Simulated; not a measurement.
# SiH₅ (doublet): the correlation ladder at distance Si1–H5 along a hydrogen transfer = 1.575 Å, 6-31G

How much of the correlation energy of SiH₅ (doublet) does each wave-function method recover here?

Program: an electronic-structure code, Gaussian basis. Level of theory: 6-31G, core rule «outside noble gas», up to 5 orbitals frozen. These are calculated values, not measurements.

To be run: UHF; CCSD(T) on ROHF; CCSD(T) on UHF; BCCD(T) on ROHF; CISD; CCSDT(Q) on ROHF; CCSDT(Q) on UHF; CASSCF and MRCISD+Q, 3 electrons in 3 orbitals; CASSCF and NEVPT2, 3 electrons in 3 orbitals; CASSCF and MRCISD+Q, 9 electrons in 9 orbitals; CASSCF and NEVPT2, 9 electrons in 9 orbitals.

13 further runs of the same task are left out: 2 that didn't finish, 11 set aside as unsound or not needed.

### 1 The geometry

The geometry derives from fragments relaxed apart (PBE0/def2-TZVP) and kept rigid, so it is no stationary point. A hydrogen atom is moved between rigid fragments.

6 atoms, charge 0, spin multiplicity 2.

Atoms are counted from 1 here; the program's logs count them from 0.

Bond lengths: Si1–H2 1.485 Å, Si1–H3 1.485 Å, Si1–H4 1.485 Å, Si1–H5 1.575 Å. Angles: H2–Si1–H3 109.5°, H2–Si1–H4 109.5°, H2–Si1–H5 109.5°, H3–Si1–H4 109.5°, H3–Si1–H5 109.5°, H4–Si1–H5 109.5°.

As a file:

```xyz
6
H5Si
Si   -0.0898    0.0000    0.0000
H    -0.5846    1.3997    0.0000
H    -0.5846   -0.6999    1.2122
H    -0.5846   -0.6999   -1.2122
H     1.4852    0.0000    0.0000
H     2.7702    0.0000    0.0000
```

In the tables R marks a restricted open-shell determinant and U an unrestricted one; 'pair' is the active space of 3 electrons in 3 orbitals; 'valence' is the active space of 9 electrons in 9 orbitals; energies count from the table's Hartree-Fock row.

### 2 UHF

File in.yaml:

```yaml
crystal:
  periodic: [false, false, false]
  atoms:
    - {symbol: Si, position_ang: [-0.089775, 0.000000, 0.000000]}
    - {symbol: H, position_ang: [-0.584647, 1.399708, 0.000000]}
    - {symbol: H, position_ang: [-0.584646, -0.699854, 1.212183]}
    - {symbol: H, position_ang: [-0.584647, -0.699854, -1.212183]}
    - {symbol: H, position_ang: [1.485225, 0.000000, 0.000000]}
    - {symbol: H, position_ang: [2.770225, 0.000000, 0.000000]}
basis:
  gaussian: {orbitals: 6-31G}
magnetization: {spin_polarized: true, initial_magnetization: 1}
hamiltonian: {xc: hf}
output: {orbitals: {seedname: orbitals}}
```

Command:

```sh
$ dft run in.yaml --threads 1 --pin off --events-out ev --progress --plain --max-ram 2393MiB
```

Log:

```text
Functional definition: HF
  name "HF"
  cite "Fock, Z. Phys. 61, 126 (1930) doi:10.1007/BF01340294"
  parent pbe
  exchange = exact_x
  correlation = 0
300 factors; integrals over basis functions are off by at most 5.2e-4 eV
mean field evaluation 1: about -7935.4511 eV, gradient 7.1e0 eV
mean field evaluation 2: about -7935.4548 eV, gradient 7.1e0 eV
mean field evaluation 4: about -7936.3448 eV, gradient 1.1e0 eV
mean field evaluation 8: about -7936.3755 eV, gradient 5.4e-3 eV
mean field -7936.37547982 eV, -291.6564194147 hartree, gradient 1.5e-5 eV, S^2 0.765478; 0 other end points of the search recorded, 0 dependent functions left out
reference -7936.37547982 eV, -291.6564194147 hartree; 10, 9 occupied and 13, 14 virtual orbitals, 300 factors
Total energy: -7936.37547982 eV, -291.6564194147 hartree
```

Wall time 0.36 s (1 thread of Intel Xeon 6975P-C, shared host).

From the report: ⟨S²⟩ of the determinant 0.765 (pure doublet: 0.75).

### 3 CCSD(T) on ROHF

Changes to in.yaml since step 2:

```diff
@@ -11,4 +11,4 @@
   gaussian: {orbitals: 6-31G}
-magnetization: {spin_polarized: true, initial_magnetization: 1}
-hamiltonian: {xc: hf}
-output: {orbitals: {seedname: orbitals}}
+magnetization: {spin_polarized: false, initial_magnetization: 1}
+correlation: {method: ccsd_t, electrons: outside_noble_gas}
+output: {forces: true}
```

Same command.

Log, cut to the lines that bear on the results:

```text
Functional definition: HF
  name "HF"
  cite "Fock, Z. Phys. 61, 126 (1930) doi:10.1007/BF01340294"
  parent pbe
[...]
300 factors; integrals over basis functions are off by at most 5.2e-4 eV
[...]
mean field -7936.29086770 eV, -291.6533099770 hartree, gradient 2.4e-6 eV, S^2 0.750000; 0 other end points of the search recorded, 0 dependent functions left out
5 core orbitals not correlated: weight in the atoms' cores, before any rotation towards them, 1.000 or more for the frozen orbitals, at most 0.000 for the correlated occupied ones
reference -7936.29086770 eV, -291.6533099770 hartree; 5, 4 occupied and 13, 14 virtual orbitals, 300 factors
second order -1.74991854 eV of doubles, -0.03972439 eV of singles
cycle   1  -2.24728521 eV  change   -4.6e-1 eV  update   5.7e-2
[...]
cycle  11  -2.49746708 eV  change   -3.5e-6 eV  update   2.6e-6
perturbative correction -0.02666525 eV, -0.0009799298 hartree
[...]
Total energy: -7938.81500003 eV, -291.7460701291 hartree
Atom 0 at    -0.089775     0.000000     0.000000 Å, force     0.321695    -0.000001    -0.000000 eV/Å
Atom 1 at    -0.584647     1.399708     0.000000 Å, force    -0.154008     0.539210     0.000000 eV/Å
Atom 2 at    -0.584646    -0.699854     1.212183 Å, force    -0.154008    -0.269605     0.466968 eV/Å
Atom 3 at    -0.584647    -0.699854    -1.212183 Å, force    -0.154008    -0.269605    -0.466968 eV/Å
Atom 4 at     1.485225     0.000000     0.000000 Å, force    -0.234816     0.000001     0.000000 eV/Å
Atom 5 at     2.770225     0.000000     0.000000 Å, force     0.375145    -0.000000    -0.000000 eV/Å
Dipole moment:    -0.083581     0.000000     0.000000 e Å
```

It took 0.42 s on 1 thread of Intel Xeon 6975P-C, shared host.

From the report: correlation -2.5241 eV; T1 0.021; largest double amplitude 0.05.

### 4 CCSD(T) on UHF

Changes to in.yaml since step 3:

```diff
@@ -11,3 +11,3 @@
   gaussian: {orbitals: 6-31G}
-magnetization: {spin_polarized: false, initial_magnetization: 1}
+magnetization: {spin_polarized: true, initial_magnetization: 1}
 correlation: {method: ccsd_t, electrons: outside_noble_gas}
```

The command is unchanged.

Log, cut to the lines that bear on the results:

```text
Functional definition: HF
  name "HF"
  cite "Fock, Z. Phys. 61, 126 (1930) doi:10.1007/BF01340294"
  parent pbe
[...]
300 factors; integrals over basis functions are off by at most 5.2e-4 eV
[...]
mean field -7936.37547982 eV, -291.6564194147 hartree, gradient 7.6e-6 eV, S^2 0.765478; 0 other end points of the search recorded, 0 dependent functions left out
5 core orbitals not correlated: weight in the atoms' cores, before any rotation towards them, 1.000 or more for the frozen orbitals, at most 0.000 for the correlated occupied ones
reference -7936.37547982 eV, -291.6564194147 hartree; 5, 4 occupied and 13, 14 virtual orbitals, 300 factors
second order -1.72349984 eV of doubles, -0.00000000 eV of singles
cycle   1  -2.16911655 eV  change   -4.5e-1 eV  update   5.5e-2
[...]
cycle  11  -2.41345132 eV  change   -2.8e-6 eV  update   2.0e-6
perturbative correction -0.02614634 eV, -0.0009608602 hartree
[...]
Total energy: -7938.81507747 eV, -291.7460729750 hartree
Atom 0 at    -0.089775     0.000000     0.000000 Å, force     0.321495    -0.000001    -0.000000 eV/Å
Atom 1 at    -0.584647     1.399708     0.000000 Å, force    -0.154067     0.539168     0.000000 eV/Å
Atom 2 at    -0.584646    -0.699854     1.212183 Å, force    -0.154067    -0.269584     0.466931 eV/Å
Atom 3 at    -0.584647    -0.699854    -1.212183 Å, force    -0.154067    -0.269584    -0.466931 eV/Å
Atom 4 at     1.485225     0.000000     0.000000 Å, force    -0.234060     0.000001     0.000000 eV/Å
Atom 5 at     2.770225     0.000000     0.000000 Å, force     0.374766    -0.000000    -0.000000 eV/Å
Dipole moment:    -0.083633     0.000000     0.000000 e Å
```

Run time: 0.42 s. Hardware: 1 thread of Intel Xeon 6975P-C, shared host.

From the report: ⟨S²⟩ of the determinant 0.765 (pure doublet: 0.75); correlation -2.4396 eV; T1 0.011; largest double amplitude 0.05.

### 5 BCCD(T) on ROHF

Changes to in.yaml since step 4:

```diff
@@ -11,4 +11,3 @@
   gaussian: {orbitals: 6-31G}
-magnetization: {spin_polarized: true, initial_magnetization: 1}
-correlation: {method: ccsd_t, electrons: outside_noble_gas}
-output: {forces: true}
+magnetization: {spin_polarized: false, initial_magnetization: 1}
+correlation: {method: bccd_t, electrons: outside_noble_gas}
```

The command is unchanged.

Log, cut to the lines that bear on the results:

```text
Functional definition: HF
  name "HF"
  cite "Fock, Z. Phys. 61, 126 (1930) doi:10.1007/BF01340294"
  parent pbe
[...]
300 factors; integrals over basis functions are off by at most 5.2e-4 eV
[...]
mean field -7936.29086770 eV, -291.6533099770 hartree, gradient 2.4e-6 eV, S^2 0.750000; 0 other end points of the search recorded, 0 dependent functions left out
5 core orbitals not correlated: weight in the atoms' cores, before any rotation towards them, 1.000 or more for the frozen orbitals, at most 0.000 for the correlated occupied ones
reference -7936.29086770 eV, -291.6533099770 hartree; 5, 4 occupied and 13, 14 virtual orbitals, 300 factors
second order -1.74991854 eV of doubles, -0.03972439 eV of singles
cycle   1  -2.26115796 eV  change   -4.7e-1 eV  update   5.8e-2
[...]
cycle  11  -2.49763132 eV  change   -3.7e-6 eV  update   2.3e-6
perturbative correction -0.02673811 eV, -0.0009826074 hartree
Total energy: -7938.81523714 eV, -291.7460788425 hartree
```

Run time: 0.39 s. Hardware: 1 thread of Intel Xeon 6975P-C, shared host.

From the report: correlation -2.5244 eV; largest double amplitude 0.05.

### 6 CISD

Changes to in.yaml since step 5:

```diff
@@ -12,2 +12,2 @@
 magnetization: {spin_polarized: false, initial_magnetization: 1}
-correlation: {method: bccd_t, electrons: outside_noble_gas}
+correlation: {active_space: {ras: {orbitals: [4, 1, 13], electrons: 9, max_holes: 2, max_particles: 2}, fixed_orbitals: true}}
```

Same command.

Log:

```text
Functional definition: HF
  name "HF"
  cite "Fock, Z. Phys. 61, 126 (1930) doi:10.1007/BF01340294"
  parent pbe
  exchange = exact_x
  correlation = 0
300 factors; integrals over basis functions are off by at most 5.2e-4 eV
mean field evaluation 1: about -7935.4397 eV, gradient 8.1e0 eV
mean field evaluation 2: about -7935.4434 eV, gradient 8.1e0 eV
mean field evaluation 4: about -7936.2678 eV, gradient 9.5e-1 eV
mean field evaluation 8: about -7936.2909 eV, gradient 8.0e-3 eV
mean field -7936.29086770 eV, -291.6533099770 hartree, gradient 2.4e-6 eV, S^2 0.750000; 0 other end points of the search recorded, 0 dependent functions left out
reference -7936.29086770 eV, -291.6533099770 hartree; 10, 9 occupied and 13, 14 virtual orbitals, 300 factors
state -7938.68072435 eV, -291.7411355888 hartree
Total energy: -7938.68072435 eV, -291.7411355888 hartree
```

Wall time 0.27 s (1 thread of Intel Xeon 6975P-C, shared host).

From the report: 3,916 determinants.

### 7 CCSDT(Q) on ROHF

Changes to in.yaml since step 6:

```diff
@@ -12,2 +12,2 @@
 magnetization: {spin_polarized: false, initial_magnetization: 1}
-correlation: {active_space: {ras: {orbitals: [4, 1, 13], electrons: 9, max_holes: 2, max_particles: 2}, fixed_orbitals: true}}
+correlation: {method: ccsdt_q, electrons: outside_noble_gas}
```

Launched as before.

Log, cut to the lines that bear on the results:

```text
Functional definition: HF
  name "HF"
  cite "Fock, Z. Phys. 61, 126 (1930) doi:10.1007/BF01340294"
  parent pbe
[...]
506 factors; integrals over basis functions are off by at most 5.3e-8 eV
[...]
mean field -7936.29102510 eV, -291.6533157610 hartree, gradient 2.4e-6 eV, S^2 0.750000; 0 other end points of the search recorded, 0 dependent functions left out
5 core orbitals not correlated: weight in the atoms' cores, before any rotation towards them, 1.000 or more for the frozen orbitals, at most 0.000 for the correlated occupied ones
reference -7936.29102510 eV, -291.6533157610 hartree; 5, 4 occupied and 13, 14 virtual orbitals, 506 factors
second order -1.74993944 eV of doubles, -0.03972334 eV of singles
cycle   1  -2.24728641 eV  change   -4.6e-1 eV  update   5.9e-2
[...]
cycle  14  -2.53413837 eV  change    4.3e-7 eV  update   3.7e-7
perturbative correction -0.00089398 eV, -0.0000328531 hartree
Total energy: -7938.82605745 eV, -291.7464764816 hartree
```

It took 2 s on 1 thread of Intel Xeon 6975P-C, shared host.

From the report: correlation -2.5350 eV; T1 0.021; largest double amplitude 0.05.

### 8 CCSDT(Q) on UHF

Changes to in.yaml since step 7:

```diff
@@ -11,3 +11,3 @@
   gaussian: {orbitals: 6-31G}
-magnetization: {spin_polarized: false, initial_magnetization: 1}
+magnetization: {spin_polarized: true, initial_magnetization: 1}
 correlation: {method: ccsdt_q, electrons: outside_noble_gas}
```

Launched as before.

Log, cut to the lines that bear on the results:

```text
Functional definition: HF
  name "HF"
  cite "Fock, Z. Phys. 61, 126 (1930) doi:10.1007/BF01340294"
  parent pbe
[...]
506 factors; integrals over basis functions are off by at most 5.3e-8 eV
[...]
mean field -7936.37563384 eV, -291.6564250750 hartree, gradient 7.7e-6 eV, S^2 0.765478; 0 other end points of the search recorded, 0 dependent functions left out
5 core orbitals not correlated: weight in the atoms' cores, before any rotation towards them, 1.000 or more for the frozen orbitals, at most 0.000 for the correlated occupied ones
reference -7936.37563384 eV, -291.6564250750 hartree; 5, 4 occupied and 13, 14 virtual orbitals, 506 factors
second order -1.72352105 eV of doubles, -0.00000000 eV of singles
cycle   1  -2.16912010 eV  change   -4.5e-1 eV  update   5.7e-2
[...]
cycle  14  -2.44958524 eV  change    3.0e-7 eV  update   3.0e-7
perturbative correction -0.00087718 eV, -0.0000322356 hartree
Total energy: -7938.82609625 eV, -291.7464779076 hartree
```

It took 1.8 s on 1 thread of Intel Xeon 6975P-C, shared host.

From the report: ⟨S²⟩ of the determinant 0.765 (pure doublet: 0.75); correlation -2.4505 eV; T1 0.011; largest double amplitude 0.05.

(Continued in part 2 of 2.)
